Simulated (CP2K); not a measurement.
**C3H6O2 (1,3-dioxolane): a chain of runs**

Wanted: a structure relaxation (PM3), then the harmonic vibrations of C3H6O2 (1,3-dioxolane). 

The calculation is run with CP2K 2026.2.

3 further runs of the same task are left out: 1 that didn't finish, 2 set aside as unsound or not needed.

**The experiment to reproduce.**

From CRC Handbook of Chemistry and Physics, for the gas at 298.15 K: heat of formation -71.2 kcal/mol.

The runs below are set against these values where they give the same quantity.

### Step 1. The structure to begin with

The species is C3H6O2 (11 atoms), meant as a singlet with charge 0. SMILES: `C1COCO1`. All atoms were displaced at random from a relaxed shape. The run starts from this shape.

Bond lengths: C1–C2 1.443 Å, C2–O3 1.388 Å, O3–C4 1.329 Å, C1–O5 1.366 Å, C4–O5 1.381 Å, C1–H6 1.122 Å, C1–H7 1.044 Å, C2–H8 1.127 Å, C2–H9 1.245 Å, C4–H10 1.069 Å, C4–H11 1.224 Å. Some angles: C1–C2–O3 106.8°, C2–C1–O5 105.2°, C2–O3–C4 100.6°, O3–C4–O5 108.7°, C1–O5–C4 101.8°, C1–C2–H8 118.8°, C1–C2–H9 113.6°, O3–C2–H8 107.9°, O3–C2–H9 107.2°, C2–C1–H6 110.6°.

### Step 2. A geometry optimisation at PM3 (run 1)

The input, calc.inp:

```
&GLOBAL
    PROJECT_NAME calc
    RUN_TYPE GEO_OPT
    PRINT_LEVEL LOW
&END GLOBAL

&FORCE_EVAL
    METHOD QUICKSTEP
    &DFT
        CHARGE 0
        MULTIPLICITY 1
        &QS
            METHOD PM3
            EPS_DEFAULT 1.0E-10
            &SE
                &COULOMB
                    CUTOFF [angstrom] 50
                    RC_RANGE [angstrom] 0
                &END COULOMB
                &EXCHANGE
                    CUTOFF [angstrom] 50
                    RC_RANGE [angstrom] 0
                &END EXCHANGE
            &END SE
        &END QS
        &POISSON
            PERIODIC NONE
            POISSON_SOLVER ANALYTIC
        &END POISSON
        &SCF
            SCF_GUESS ATOMIC
            EPS_SCF 1.0E-07
            MAX_SCF 100
            ADDED_MOS 2
            &DIAGONALIZATION
                ALGORITHM STANDARD
            &END DIAGONALIZATION
            &MIXING
                METHOD DIRECT_P_MIXING
                ALPHA 0.4
            &END MIXING
        &END SCF
        &PRINT
            &MOMENTS
                PERIODIC F
                REFERENCE COM
                MAX_MOMENT 1
            &END MOMENTS
            &MULLIKEN OFF
            &END MULLIKEN
            &HIRSHFELD OFF
            &END HIRSHFELD
        &END PRINT
    &END DFT
    &SUBSYS
        &CELL
            ABC [angstrom] 17.8 18.8 19.9
            PERIODIC NONE
        &END CELL
        &COORD
            UNIT bohr
            C     -0.0285783     1.8160533    -0.7825677
            C     -0.1360187    -0.7348635    -1.7406211
            O     -0.8255533    -2.2707516     0.2717993
            C     -0.0351073    -0.8796637     2.2077103
            O     -0.6026979     1.6207047     1.7258453
            H      1.9005505     2.6445413    -1.0777486
            H     -1.2563958     3.0952316    -1.6480339
            H     -1.4400885    -1.1656417    -3.3676658
            H      1.9282293    -1.5243041    -2.5448791
            H      1.8561665    -1.1977821     2.8403831
            H     -1.3748324    -1.4096903     4.0172800
        &END COORD
        &TOPOLOGY
            &CENTER_COORDINATES
            &END CENTER_COORDINATES
        &END TOPOLOGY
    &END SUBSYS
&END FORCE_EVAL

&MOTION
    &GEO_OPT
        OPTIMIZER LBFGS
        MAX_ITER 100
        MAX_FORCE 1.0E-04
        RMS_FORCE 6.7E-05
    &END GEO_OPT
    &PRINT
        &TRAJECTORY
            &EACH
                GEO_OPT 1
            &END EACH
        &END TRAJECTORY
        &FORCES ON
            &EACH
                GEO_OPT 1
            &END EACH
        &END FORCES
        &RESTART OFF
        &END RESTART
        &RESTART_HISTORY OFF
        &END RESTART_HISTORY
    &END PRINT
&END MOTION
```

The run is started by

```
$ OMP_NUM_THREADS=1 cp2k.psmp calc.inp > calc.out
```

The log of the run:

```text
CP2K| version string:                                       CP2K version 2026.2
[...]
 GLOBAL| Method name                                                        CP2K
[...]
 GLOBAL| Run type                                                        GEO_OPT
[...]
                             - Atoms:                                         11
[...]
                             - Spherical basis functions:                     26
[...]
 Number of electrons:                                                         30
[...]
     1 P_Mix/Diag. 0.40E+00    0.0     0.76915153       -29.8430131995 -2.98E+01
[...]
  *** SCF run converged in    17 steps ***
[...]
 ENERGY| Total FORCE_EVAL ( QS ) energy [hartree]            -37.994932530237627
[...]
 OPT| Step number                                                              1
[...]
 OPT| Total energy [hartree]                                      -38.0407928835
[...]
 OPT| Step number                                                             24
[...]
 OPT| Total energy [hartree]                                      -38.0482220796
[...]
 OPT| Step number                                                             25
[...]
 OPT| Total energy [hartree]                                      -38.0482223061
[...]
 ***                    GEOMETRY OPTIMIZATION COMPLETED                      ***
[...]
    10 DIIS/Diag.  0.13E-06    0.0     0.00000004       -38.0482223061 -1.99E-13
  *** SCF run converged in    10 steps ***
  Core-core repulsion energy [eV]:                           2533.73188740558589
  Core Hamiltonian energy [eV]:                             -1632.59116986040635
  Two-electron integral energy [eV]:                        -3872.97099955143494
  Electronic energy [eV]:                                   -3569.07666963612382
  Total energy [eV]:                                        -1035.34478223053770
  Atomic reference energy [eV]:                              1031.76714679898009
  Heat of formation [kcal/mol]:                               -82.50223953116642
[...]
 SE_DIPOLE| Moment [Debye]         -0.62683090      -0.35500534       1.02850359
 SE_DIPOLE| Derivative [a.u.]       0.00000000       0.00000000       0.00000000
 ENERGY| Total FORCE_EVAL ( QS ) energy [hartree]            -38.048222306087617
[...]
```

It took 3.6 s on 1 thread of Intel Xeon Platinum 8175M at 2.50GHz (Skylake/Cascade Lake), shared host; peak memory 0.19 GiB.

Steps, from the record of the run:

```
step  energy from the first frame kept (eV)  largest force (eV/Å)
   1                                 0.0000                1.8223
   3                                -0.1414                0.3606
   5                                -0.1613                0.2548
   7                                -0.1689                0.1926
   9                                -0.1785                0.1967
  11                                -0.1870                0.2612
  13                                -0.1951                0.1238
  15                                -0.1995                0.0868
  17                                -0.2012                0.0909
  19                                -0.2020                0.0310
  21                                -0.2021                0.0135
  23                                -0.2021                0.0097
  25                                -0.2022                0.0042
  26                                -0.2022                0.0042
```

After the run. Bond lengths: C1–C2 1.531 Å, C2–O3 1.424 Å, O3–C4 1.414 Å, C1–O5 1.424 Å, C4–O5 1.414 Å, C1–H6 1.103 Å, C1–H7 1.101 Å, C2–H8 1.101 Å, C2–H9 1.103 Å, C4–H10 1.104 Å, C4–H11 1.099 Å. Some angles: C1–C2–O3 105.1°, C2–C1–O5 105.1°, C2–O3–C4 109.1°, O3–C4–O5 107.0°, C1–O5–C4 109.2°, C1–C2–H8 114.6°, C1–C2–H9 113.7°, O3–C2–H8 106.1°, O3–C2–H9 108.6°, C2–C1–H6 113.7°.

### Step 3. Vibrational wavenumbers at PM3 (run 2)

The input, molecule.xyz:

```xyz
11

C      8.816078    10.173979     9.304784
C      8.759870     8.741817     8.767347
O      8.509043     7.927634     9.908694
C      8.717005     8.693092    11.078773
O      8.603716    10.052669    10.707952
H      9.785432    10.673078     9.137903
H      8.017588    10.833926     8.931689
H      7.932848     8.547723     8.066812
H      9.699841     8.408273     8.296305
H      9.712016     8.486552    11.510494
H      7.918261     8.458366    11.796438
```

The input, calc.py:

```python
import numpy as np
from ase.io import read
from ase.calculators.cp2k import CP2K
from ase.vibrations import Vibrations
from ase.thermochemistry import IdealGasThermo

atoms = read("molecule.xyz")
atoms.set_cell([17.9, 18.9, 19.7])
atoms.center()
template = """
&FORCE_EVAL
 METHOD Quickstep
 &DFT
  &QS
   METHOD PM3
   EPS_DEFAULT 1.0E-10
   &SE
    &COULOMB
     CUTOFF [angstrom] 50
     RC_RANGE [angstrom] 0
    &END COULOMB
    &EXCHANGE
     CUTOFF [angstrom] 50
     RC_RANGE [angstrom] 0
    &END EXCHANGE
   &END SE
  &END QS
  &POISSON
   PERIODIC NONE
   POISSON_SOLVER ANALYTIC
  &END POISSON
  # SCF settings
  &SCF
   SCF_GUESS ATOMIC
   EPS_SCF 1.0E-08
   MAX_SCF 100
   ADDED_MOS 2
   &DIAGONALIZATION
    ALGORITHM STANDARD
   &END DIAGONALIZATION
   &MIXING
    METHOD DIRECT_P_MIXING
    ALPHA 0.4
   &END MIXING
  &END SCF
  # extra output
  &PRINT
   &MOMENTS
    PERIODIC F
    REFERENCE COM
    MAX_MOMENT 1
   &END MOMENTS
   &MULLIKEN OFF
   &END MULLIKEN
   &HIRSHFELD OFF
   &END HIRSHFELD
  &END PRINT
 &END DFT
 # atoms, cell and kinds
 &SUBSYS
 &END SUBSYS
&END FORCE_EVAL
"""
calculator = CP2K(command="cp2k.psmp -s", label="molecule", inp=template, basis_set=None, basis_set_file=None, potential_file=None, pseudo_potential=None, xc=None, cutoff=None, max_scf=None, charge=None, uks=False,
            force_eval_method=None, print_level="LOW", poisson_solver=None, stress_tensor=False)
atoms.calc = calculator
energy = atoms.get_potential_energy()
print(f"energy {energy:.6f} eV")
vib = Vibrations(atoms, delta=0.01)
vib.run()
vib.summary()
modes = vib.get_energies()[-27:]
thermo = IdealGasThermo(vib_energies=modes, potentialenergy=energy, atoms=atoms, geometry="nonlinear", symmetrynumber=1, spin=0, ignore_imag_modes=True)
thermo.get_gibbs_energy(temperature=298.15, pressure=101325.0)
```

The run is started by

```
$ OMP_NUM_THREADS=1 python calc.py
```

The log of the run:

```text
energy -1035.344782 eV
---------------------
  #    meV     cm^-1
---------------------
  0    1.3i     10.1i
  1    0.9i      7.1i
  2    0.7i      5.6i
  3    0.0       0.0
  4    0.0       0.1
  5    0.0       0.2
  6   15.8     127.6
  7   16.6     134.2
  8   84.5     681.3
  9   91.5     737.7
 10  102.2     824.2
 11  112.0     903.3
 12  117.3     946.3
 13  118.8     958.4
 14  121.3     978.3
 15  123.9     998.9
 16  128.5    1036.7
 17  132.9    1072.3
 18  134.8    1087.5
 19  136.5    1101.2
 20  141.7    1143.1
 21  158.4    1277.8
 22  160.3    1292.7
 23  167.4    1350.4
 24  169.3    1365.7
 25  171.3    1381.9
 26  174.1    1404.5
 27  361.7    2917.3
 28  368.4    2971.7
 29  369.5    2980.5
 30  370.3    2986.4
 31  376.5    3036.4
 32  376.8    3039.0
---------------------
Zero-point energy: 2.401 eV
Enthalpy components at T = 298.15 K:
===============================
Enthalpy components at T = 298.15 K:
===============================
E_pot              -1035.345 eV
E_ZPE                  2.401 eV
Cv_trans (0->T)        0.039 eV
Cv_rot (0->T)          0.039 eV
Cv_vib (0->T)          0.056 eV
-------------------------------
U                  -1032.811 eV
===============================
(C_v -> C_p)           0.026 eV
-------------------------------
H                  -1032.785 eV
===============================

Entropy components at T = 298.15 K and P = 101325.0 Pa:
=================================================
{"":15s}{"S":13s}     {"T*S:13s}
S_trans (1 bar)    0.0016847 eV/K        0.502 eV
S_rot              0.0010711 eV/K        0.319 eV
S_elec             0.0000000 eV/K        0.000 eV
S_vib              0.0003329 eV/K        0.099 eV
S (1 bar -> P)    -0.0000011 eV/K       -0.000 eV
-------------------------------------------------
S                  0.0030876 eV/K        0.921 eV
=================================================

Free energy components at T = 298.15 K and P = 101325.0 Pa:
=======================
    H      -1032.785 eV
 -T*S         -0.921 eV
-----------------------
    G      -1033.705 eV
=======================
```

molecule.out:

```text
CP2K| version string:                                       CP2K version 2026.2
 CP2K| Input file name                                              molecule.inp

[... 120 lines left out ...]
  Total energy [eV]:                                        -1035.34478223036217
[... 52 lines left out ...]
  Heat of formation [kcal/mol]:                               -82.44290599348670
[... 51 lines left out ...]
 SE_DIPOLE| Dipole type                                             non-periodic
[... 51 lines left out ...]
 SE_DIPOLE| Moment [a.u.]          -0.24610550      -0.13756299       0.40441833
[... 50 lines left out ...]
 SE_DIPOLE| Moment [Debye]         -0.62817331      -0.36073417       1.02906942
[... 50 lines left out ...]
 SE_DIPOLE| Derivative [a.u.]       0.00000000       0.00000000       0.00000000
[... 65 lines left out ...]
  Step     Update method      Time    Convergence         Total energy    Change
[... 19 lines left out ...]
  *** SCF run converged in    17 steps ***

  Core-core repulsion energy [eV]:                           2533.88749683050173
  Core Hamiltonian energy [eV]:                             -1632.59801538415581
  Two-electron integral energy [eV]:                        -3873.26338027127167
  Electronic energy [eV]:                                   -3569.22970551979188

  Total energy [eV]:                                        -1035.34220868928992

  Atomic reference energy [eV]:                              1031.76714679898009
  Heat of formation [kcal/mol]:                               -82.44289225542116

 SE_DIPOLE| Dipole type                                             non-periodic
 SE_DIPOLE| Moment [a.u.]          -0.24349909      -0.14086596       0.40371316
 SE_DIPOLE| Moment [Debye]         -0.61891289      -0.35804551       1.02613640
 SE_DIPOLE| Derivative [a.u.]       0.00000000       0.00000000       0.0000000
```

Wall time 11 s (1 thread of Intel Xeon Platinum 8175M at 2.50GHz (Skylake/Cascade Lake), shared host); peak memory 0.19 GiB.

### Step 4. Outcome

| quantity | value |
| --- | --- |
| run 1, PM3: total energy at the end | -38.04822 Eh |
| run 1, PM3: dipole moment | 1.26 D |
| run 1, PM3: heat of formation | -82.5 kcal/mol |
| run 2, PM3: lowest harmonic wavenumber | 128 cm⁻¹ |
| run 2, PM3: highest harmonic wavenumber | 3039 cm⁻¹ |
| run 2, PM3: zero-point energy | 231.7 kJ/mol |
| run 2, PM3: ideal-gas entropy at 298.15 K (symmetry number 1 as used) | 71.2 cal/(mol K) |

In words: The optimisation (run 1, PM3) took 25 steps. The measured heat of formation at 298 K is -71.2 kcal/mol (CRC Handbook of Chemistry and Physics); the method is off by -11.3 kcal/mol. All 27 modes (run 2, PM3) are real, so the shape is a minimum at this level.
